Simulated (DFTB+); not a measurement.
DFTB+ input (SCC-DFTB): The folder sk holds the Slater-Koster set scc that CP2K ships.

```
Geometry = xyzFormat {
2

C     -0.00000000    -0.00000000    -1.11416072
S      0.00000000     0.00000000     0.41781027
}
Hamiltonian = DFTB {
  SCC = Yes
  SCCTolerance = 1e-8
  MaxSCCIterations = 300
  Charge = 0
  SlaterKosterFiles = Type2FileNames {
    Prefix = "sk/"
    Separator = ""
    Suffix = ".spl"
    LowerCaseTypeName = Yes
  }
  MaxAngularMomentum {
    C = "p"
    S = "d"
  }
  Filling = Fermi { Temperature [K] = 0 }
}
ParserOptions { ParserVersion = 14 }
```

Output:

```
|===============================================================================
|
|  DFTB+ development version
|
|  Copyright (C) 2006 - 2025  DFTB+ developers group
|
|===============================================================================
|
|  When publishing results obtained with DFTB+, please cite the following
|  reference:
|
|    Recent Developments in DFTB+, a Software Package for Efficient Atomistic
|    Quantum Mechanical Simulations, J. Phys. Chem. A 129, 5373−5390 (2025).
|    [https://doi.org/10.1021/acs.jpca.5c01146]
|
|  You should also cite additional publications crediting the parametrization
|  data you use. Please consult the documentation of the SK-files for the
|  references.
|
|===============================================================================

Reading input file 'dftb_in.hsd'
Parser version: 14

--------------------------------------------------------------------------------
Reading SK-files:
./sk/cc.spl
./sk/cs.spl
./sk/ss.spl
Done.

Processed input in HSD format written to 'dftb_pin.hsd'

Starting initialization...
--------------------------------------------------------------------------------
Mode:                        Static calculation
Self consistent charges:     Yes
SCC-tolerance:                 0.100000E-07
Max. scc iterations:                    300
Shell resolved Hubbard:      No
Spin polarisation:           No
Nr. of up electrons:             5.000000
Nr. of down electrons:           5.000000
Periodic boundaries:         No
Electronic solver:           Relatively robust
Mixer:                       Broyden mixer
Mixing parameter:                  0.200000
Nr. of chrg. vec. in memory:            300
Max. SCC-cycles:                        300
Electronic temperature:              0.100000E-07 H      0.272114E-06 eV
Initial charges:             Set automatically (system chrg:   0.000E+00)
Included shells:             C:  s, p
                             S:  s, p, d
Extra options:
                             Mulliken analysis

--------------------------------------------------------------------------------

***  Geometry step: 0

 iSCC Total electronic   Diff electronic      SCC error
    1   -0.41630575E+01    0.00000000E+00    0.30268343E+00
    2   -0.41702159E+01   -0.41630575E+01    0.83068984E-01
    3   -0.41707934E+01   -0.71583664E-02    0.18762705E-02
    4   -0.41707936E+01   -0.57748612E-03    0.15683274E-04
>> Charges saved for restart in charges.bin
    5   -0.41707936E+01   -0.29370281E-06    0.25153355E-08

Total Energy:                       -4.0728472957 H         -110.8278 eV
Extrapolated to 0K:                 -4.0728472957 H         -110.8278 eV
Total Mermin free energy:           -4.0728472957 H         -110.8278 eV
Force related energy:               -4.0728472957 H         -110.8278 eV

 Fermi distribution function

Calculation with static geometry

********************************************************************************
 iSCC Total electronic   Diff electronic      SCC error
    5   -0.41707936E+01   -0.29370281E-06    0.25153355E-08
********************************************************************************

 Total charge:    -0.00000000

 Atomic gross charges (e)
 Atom           Charge
    1      -0.08396681
    2       0.08396681

Nr. of electrons (up):     10.00000000
Atom populations (up)
 Atom       Population
    1       4.08396681
    2       5.91603319

l-shell populations (up)
 Atom Sh.   l       Population
    1   1   0       1.68877049
    1   2   1       2.39519632
    2   1   0       1.81585977
    2   2   1       3.99402397
    2   3   2       0.10614945

Orbital populations (up)
 Atom Sh.   l   m       Population  Label
    1   1   0   0       1.68877049  s
    1   2   1  -1       0.62053734  p_y
    1   2   1   0       1.15412163  p_z
    1   2   1   1       0.62053734  p_x
    2   1   0   0       1.81585977  s
    2   2   1  -1       1.34515214  p_y
    2   2   1   0       1.30371969  p_z
    2   2   1   1       1.34515214  p_x
    2   3   2  -2       0.00000000  d_xy
    2   3   2  -1       0.03431052  d_yz
    2   3   2   0       0.03752842  d_z2
    2   3   2   1       0.03431052  d_xz
    2   3   2   2       0.00000000  d_x2-y2

Fermi level:                        -0.2194556376 H           -5.9717 eV
Band energy:                        -4.1756434568 H         -113.6250 eV
TS:                                  0.0000000000 H            0.0000 eV
Band free energy (E-TS):            -4.1756434568 H         -113.6250 eV
Extrapolated E(0K):                 -4.1756434568 H         -113.6250 eV
Input / Output electrons (q):     10.0000000000     10.0000000000

Energy H0:                          -4.1716151697 H         -113.5154 eV
Energy SCC:                          0.0008215247 H            0.0224 eV
Total Electronic energy:            -4.1707936450 H         -113.4931 eV
Repulsive energy:                    0.0979463493 H            2.6653 eV
Total energy:                       -4.0728472957 H         -110.8278 eV
Extrapolated to 0:                  -4.0728472957 H         -110.8278 eV
Total Mermin free energy:           -4.0728472957 H         -110.8278 eV
Force related energy:               -4.0728472957 H         -110.8278 eV

Non-constrained calculation

SCC converged

Dipole moment:    0.00000000    0.00000000    0.24308437 au
Dipole moment:    0.00000000    0.00000000    0.61785889 Debye
```
